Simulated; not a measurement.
Cu$_{3}$Au (Cu3Au type, Pm-3m) is relaxed with the unnamed program at the PBE level (PAW). What lattice parameters of the conventional cell result?

a = 3.781 Å.

Measured, for comparison: a (Å) 3.750 [temperature not stated; as given in Niraj K. Nepal, Santosh Adhikari, Jefferson E. Bates et al., Physical review. B. (2019), arXiv:1905.09348] against 3.781. The calculation is for a static lattice.

The PBE relaxation kept the symmetry of its start. No spin polarisation was allowed. Spin–orbit coupling is left out wherever it is not named.

Potentials: the later of the program's two PAW sets.
